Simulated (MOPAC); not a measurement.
Job for MOPAC: PM6 on H2S (SMILES S).

```
PM6 1SCF PRECISE CHARGE=0 THREADS=1
H2S

S     -1.01864321 1     0.17603342 1    -0.21559395 1
H      0.06164805 1     0.84854057 1    -0.64360260 1
H     -0.30103800 1    -0.53718022 1     0.66928767 1
```

The log:

```
*******************************************************************************
 **                                                                           **
 **                              MOPAC v23.2.5                                **
 **                                                                           **
 *******************************************************************************
 ** MOPAC's Digital Object Identifier: https://doi.org/10.5281/zenodo.6511958 **
 **                                                                           **
 ** Please cite the open-source release paper for use of this MOPAC version:  **
 ** J. E. Moussa and J. J. P. Stewart (2026)                                  **
 ** MOPAC: An open-source semiempirical molecular orbital program             **
 ** J. Open Source Softw., 11(119), 8025, https://doi.org/10.21105/joss.08025 **
 *******************************************************************************

                              PM6 CALCULATION RESULTS

 *******************************************************************************
 *  PM6        - The PM6 Hamiltonian to be used
 *
 *
 *
 *                 CHARGE ON SYSTEM = 0
 *
 *
 *
 *  PRECISE    - TIGHTER CRITERIA TO BE USED
 *  1SCF       - DO 1 SCF AND THEN STOP
 *  THREADS=1  - MULTI-THREADING NOT USED
 *  T=         - A TIME OF 172800.0 SECONDS REQUESTED
 *  DUMP=N     - RESTART FILE WRITTEN EVERY 7200.0 SECONDS REQUESTED
 *******************************************************************************
PM6 1SCF PRECISE CHARGE=0 THREADS=1
 H2S

   ATOM   CHEMICAL          X               Y               Z
  NUMBER   SYMBOL      (ANGSTROMS)     (ANGSTROMS)     (ANGSTROMS)

     1       S         -1.01864321  *   0.17603342  *  -0.21559395  *
     2       H          0.06164805  *   0.84854057  *  -0.64360260  *
     3       H         -0.30103800  *  -0.53718022  *   0.66928767  *



          CARTESIAN COORDINATES

    NO.       ATOM           X           Y           Z

     1         S         -1.0186      0.1760     -0.2156
     2         H          0.0616      0.8485     -0.6436
     3         H         -0.3010     -0.5372      0.6693

 General Reference for PM6:
 "Optimization of Parameters for Semiempirical Methods V: Modification of NDDO Approximations
 and Application to 70 Elements", J. J. P. Stewart, J. Mol. Mod., 13, 1173-1213 (2007)
 URL: https://link.springer.com/article/10.1007/s00894-007-0233-4

           Empirical Formula: H2 S  =     3 atoms



      MOLECULAR POINT GROUP   :   C2v


      RHF CALCULATION, NO. OF DOUBLY OCCUPIED LEVELS = 4


 -------------------------------------------------------------------------------
 PM6 1SCF PRECISE CHARGE=0 THREADS=1
 H2S



     1SCF WAS SPECIFIED, SO BFGS WAS NOT USED
     SCF FIELD WAS ACHIEVED


                              PM6 CALCULATION
                                                       MOPAC v23.2.5 Linux




          FINAL HEAT OF FORMATION =         -1.58026 KCAL/MOL =      -6.61179 KJ/MOL


          COSMO AREA              =         61.31 SQUARE ANGSTROMS
          COSMO VOLUME            =         44.64 CUBIC ANGSTROMS

          IONIZATION POTENTIAL    =          9.442710 EV
          HOMO LUMO ENERGIES (EV) =         -9.443  0.437
          NO. OF FILLED LEVELS    =          4
          MOLECULAR WEIGHT        =         34.0758         POINT GROUP:  C2v

          MOLECULAR DIMENSIONS (Angstroms)

            Atom       Atom       Distance
            H     3    H     2     1.94305
            S     1    H     3     0.92774
            H     3    H     2     0.00000


          SCF CALCULATIONS        =          1





   ATOM   CHEMICAL          X               Y               Z
  NUMBER   SYMBOL      (ANGSTROMS)     (ANGSTROMS)     (ANGSTROMS)

     1       S         -1.01864321  *   0.17603342  *  -0.21559395  *
     2       H          0.06164805  *   0.84854057  *  -0.64360260  *
     3       H         -0.30103800  *  -0.53718022  *   0.66928767  *

                             CARTESIAN COORDINATES

   1    S       -1.018643210     0.176033420    -0.215593950
   2    H        0.061648050     0.848540570    -0.643602600
   3    H       -0.301038000    -0.537180220     0.669287670


           Empirical Formula: H2 S  =     3 atoms



      MOLECULAR POINT GROUP   :   C2v


                  EIGENVALUES
 -30.25740 -14.53487 -11.79808  -9.44271   0.43693   1.22805   2.05951   2.17021
   2.18942   3.04790   3.80731


              NET ATOMIC CHARGES AND DIPOLE CONTRIBUTIONS

  ATOM NO.   TYPE          CHARGE      No. of ELECS.   s-Pop       p-Pop       d-Pop
    1          S          -0.363304        6.3633     1.91893     4.30154     0.14283
    2          H           0.181512        0.8185     0.81849
    3          H           0.181792        0.8182     0.81821
 DIPOLE           X         Y         Z       TOTAL
 POINT-CHG.     1.568    -0.036     0.400     1.619
 HYBRID        -0.220     0.005    -0.056     0.228
 SUM            1.348    -0.031     0.343     1.391


          ATOMIC ORBITAL ELECTRON POPULATIONS

     Atom    s        px        py        pz      x^2-y^2     xz        z^2       yz        xy
    1  S   1.91893   1.25493   1.52155   1.52507   0.01123   0.04068   0.01092   0.02909   0.05090
    2  H   0.81849
    3  H   0.81821

 **********************
 *                    *
 * JOB ENDED NORMALLY *
 *                    *
 **********************




 == MOPAC DONE ==
```

The run finished.

Cost: very roughly 0.03 core-seconds.
